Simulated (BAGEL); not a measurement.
# CH3N (methanimine) at PBE0/cc-pVTZ (density fitting with qzvpp-jkfit)

Aim: the energy change on altering one bond length of CH3N (methanimine) at PBE0/cc-pVTZ (density fitting with qzvpp-jkfit), from 2 runs. 

Program for the calculation: BAGEL 1.2.2.

1 further run of the same task is left out (set aside as unsound or not needed). Runs told in other sessions of the task aren't counted.

**Experimental background.**

From NIST CCCBDB, for the gas: dipole moment 2 D.

The runs below are set against these values where they give the same quantity.

### Step 1. The structure to begin with

The species is CH3N (5 atoms), meant as a singlet with charge 0. As SMILES, `C=N`. The shape is that of a PBE0-D4/def2-TZVP optimisation.

Bond lengths: C1–N2 1.261 Å, C1–H3 1.096 Å, C1–H4 1.092 Å, N2–H5 1.021 Å. Angles: C1–N2–H5 111.0°, N2–C1–H3 124.9°, N2–C1–H4 118.8°, H3–C1–H4 116.3°.

### Step 2. A single-point energy at PBE0/cc-pVTZ (density fitting with qzvpp-jkfit)

Input file calc.json:

```json
{ "bagel" : [

{
  "title" : "molecule",
  "basis" : "cc-pvtz.json",
  "df_basis" : "qzvpp-jkfit",
  "angstrom" : true,
  "geometry" : [
    { "atom" : "C", "xyz" : [      -0.037200,      -0.386500,       0.038000 ] },
    { "atom" : "N", "xyz" : [       0.623200,       0.654300,      -0.225900 ] },
    { "atom" : "H", "xyz" : [      -1.090200,      -0.400600,       0.342700 ] },
    { "atom" : "H", "xyz" : [       0.457500,      -1.356900,      -0.036200 ] },
    { "atom" : "H", "xyz" : [       0.046700,       1.489800,      -0.118600 ] }
  ]
},

{
  "title" : "ks",
  "xc_func" : "pbe0"
},

{
  "title" : "print",
  "file" : "orbitals.molden",
  "orbitals" : true
}

]}
```

The basis set cc-pVTZ is read from a file made from the Basis Set Exchange's data (not shown).

Launch:

```console
$ BAGEL_NUM_THREADS=1 BAGEL calc.json > calc.out
```

What it wrote:

```text
* using 1 threads per process

  ===============================================================
  ===============================================================

  *** Geometry ***

  { "atom" : "C", "xyz" : [     -0.070298,     -0.730379,      0.071810 ] },
  { "atom" : "N", "xyz" : [      1.177677,      1.236448,     -0.426889 ] },
  { "atom" : "H", "xyz" : [     -2.060179,     -0.757024,      0.647609 ] },
  { "atom" : "H", "xyz" : [      0.864550,     -2.564169,     -0.068408 ] },
  { "atom" : "H", "xyz" : [      0.088250,      2.815314,     -0.224122 ] },

  Number of auxiliary basis functions:      206

  Since a DF basis is specified, we compute 2- and 3-index integrals:
    o Being stored without compression. Storage requirement is 0.017 GB

  Number of basis functions:      102
  Number of electrons      :       16

    * METHOD: MOLECULE                             0.07

  *** Kohn-Sham DFT ***

    * Removing 7318 points whose weight is below 1.00e-10
    * Grid points: 67212

  === Nuclear Repulsion ===
    33.0519171854

       - DIIS with orbital gradients will be used.

  === KS iteration (pbe0 / cc-pvtz.json) ===
      0        -72.25510249          0.12856323           0.18
      1        -76.94608580          0.12699831           0.19
      2        -77.89374028          0.14055430           0.19
      3        -92.97135022          0.06905897           0.19
      4        -93.34794347          0.06382713           0.19
      5        -94.05996209          0.04122119           0.18
      6        -94.29402870          0.03010680           0.19
      7        -94.52889597          0.00841730           0.18
      8        -94.54726714          0.00096866           0.19
      9        -94.54744652          0.00062461           0.18
     10        -94.54754357          0.00010016           0.18
     11        -94.54754583          0.00002635           0.19
     12        -94.54754598          0.00000127           0.19
     13        -94.54754598          0.00000046           0.19
     14        -94.54754598          0.00000009           0.19
     15        -94.54754598          0.00000001           0.19
    * SCF iteration converged.

    * Permanent dipole moment:
           (    0.715228,     0.153730,    -0.217121) a.u.

    * METHOD: KS                                   3.35

    * METHOD: PRINT                                0.03

  ===============================================================
```

Run time: 3.6 s. Hardware: 1 thread of Arm Neoverse V1, shared host; peak memory 0.32 GiB.

### Step 3. The distorted shape

Input file calc.json:

```json
{ "bagel": [

{
  "title": "molecule",
  "basis": "cc-pvtz.json",
  "df_basis": "qzvpp-jkfit",
  "angstrom": true,
  "geometry": [
    { "atom": "C", "xyz": [      -0.235299,      -0.698706,       0.117161 ] },
    { "atom": "N", "xyz": [       0.623200,       0.654300,      -0.225900 ] },
    { "atom": "H", "xyz": [      -1.288299,      -0.712806,       0.421861 ] },
    { "atom": "H", "xyz": [       0.259401,      -1.669106,       0.042961 ] },
    { "atom": "H", "xyz": [       0.046700,       1.489800,      -0.118600 ] }
  ]
},

{ "title": "ks", "xc_func": "pbe0" },

{ "title": "print", "file": "orbitals.molden", "orbitals": true }

]}
```

The basis set cc-pVTZ is read from a file made from the Basis Set Exchange's data (not shown).

Launch:

```console
$ BAGEL_NUM_THREADS=1 BAGEL calc.json > calc.out
```

What it wrote:

```text
* using 1 threads per process

  ===============================================================
  ===============================================================

  *** Geometry ***

  { "atom" : "C", "xyz" : [     -0.444651,     -1.320363,      0.221402 ] },
  { "atom" : "N", "xyz" : [      1.177677,      1.236448,     -0.426889 ] },
  { "atom" : "H", "xyz" : [     -2.434532,     -1.347008,      0.797202 ] },
  { "atom" : "H", "xyz" : [      0.490197,     -3.154153,      0.081185 ] },
  { "atom" : "H", "xyz" : [      0.088250,      2.815314,     -0.224122 ] },

  Number of auxiliary basis functions:      206

  Since a DF basis is specified, we compute 2- and 3-index integrals:
    o Being stored without compression. Storage requirement is 0.017 GB

  Number of basis functions:      102
  Number of electrons      :       16

    * METHOD: MOLECULE                             0.07

  *** Kohn-Sham DFT ***

    * Removing 6681 points whose weight is below 1.00e-10
    * Grid points: 67849

  === Nuclear Repulsion ===
    28.1642360056

       - DIIS with orbital gradients will be used.

  === KS iteration (pbe0 / cc-pvtz.json) ===
      0        -74.03640692          0.10325749           0.18
      1        -77.91059458          0.11122047           0.19
      2        -77.43290353          0.13144771           0.19
      3        -93.22734724          0.06013005           0.19
      4        -92.66274547          0.06666166           0.19
      5        -93.48684151          0.05024897           0.19
      6        -93.82430400          0.04139819           0.19
      7        -94.07718615          0.03700285           0.19
      8        -94.44688797          0.00250019           0.19
      9        -94.44828110          0.00143535           0.19
     10        -94.44871422          0.00046526           0.19
     11        -94.44876021          0.00019038           0.19
     12        -94.44876893          0.00000546           0.19
     13        -94.44876894          0.00000291           0.19
     14        -94.44876894          0.00000043           0.19
     15        -94.44876894          0.00000006           0.19
     16        -94.44876894          0.00000002           0.19
     17        -94.44876894          0.00000000           0.19
    * SCF iteration converged.

    * Permanent dipole moment:
           (    0.798153,     0.323158,    -0.252992) a.u.

    * METHOD: KS                                   3.75

    * METHOD: PRINT                                0.03

  ===============================================================
```

It took 4.2 s on 1 thread of Arm Neoverse V1, shared host; peak memory 0.32 GiB.

### Step 4. What came out

At PBE0/cc-pVTZ (density fitting with qzvpp-jkfit):

```
                                                         quantity         value
                                        first shape: total energy  -94.54755 Eh
                                       first shape: dipole moment        1.94 D
                                         first shape: HOMO energy      -7.72 eV
                                         first shape: LUMO energy      -0.33 eV
                                       first shape: HOMO–LUMO gap       7.39 eV
                                    distorted shape: total energy  -94.44877 Eh
                                   distorted shape: dipole moment        2.28 D
                                     distorted shape: HOMO energy      -7.82 eV
                                     distorted shape: LUMO energy      -2.42 eV
                                   distorted shape: HOMO–LUMO gap       5.40 eV
energy change with the C1–N2 bond stretched from 1.261 to 1.639 Å      2.688 eV
```

In words: With the C1–N2 bond stretched from 1.261 to 1.639 Å the energy rises by 2.69 eV (62 kcal/mol). The measured dipole moment is 2.00 D (NIST CCCBDB); the computed value is 0.06 D (3 %) too low.
